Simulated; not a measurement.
Chalcopyrite AgGaSe2, treated with LDA (plane waves, PAW).

Settings: plane-wave cutoff 520 eV, 8×8×8 k mesh, Fermi–Dirac smearing 0.01 eV, no spin polarisation, scalar-relativistic PAW data made under PBE.

Cell (relaxed at this level):

Space group I-42d (No. 122); a = b = 5.838 Å, c = 11.017 Å, α = β = γ = 90.00°

```json
[
 {"atom": "Ga", "site": "4b", "symmetry": "-4..", "x": "0.0000", "y": "0.0000", "z": "0.5000"},
 {"atom": "Ag", "site": "4a", "symmetry": "-4..", "x": "0.0000", "y": "0.0000", "z": "0.0000"},
 {"atom": "Se", "site": "8d", "symmetry": ".2.", "x": "0.2735", "y": "0.2500", "z": "0.1250"}
]
```
(The calculation used a cell of 8 atoms; values per cell refer to that cell.)

### Question
Give the computed bulk modulus, band gap and pressure derivative B′ of the bulk modulus.

### Answer

- bulk modulus = 67.4 GPa
- band gap = 0.19 eV
- pressure derivative B′ of the bulk modulus = 4.8

Measured, for comparison: band gap 1.83 eV (temperature not stated, no zero-point or thermal correction, direct or pseudo-direct at Γ; as tabulated in Ghosh et al. (2024), arXiv:2401.16805).

Note: the bulk modulus comes from volumes at which shape and atoms were relaxed.

Spin–orbit coupling is not included.

Computed values are for the static lattice.

Computing time: around 40 core-minutes (rough).

The program is a code for electronic structure.
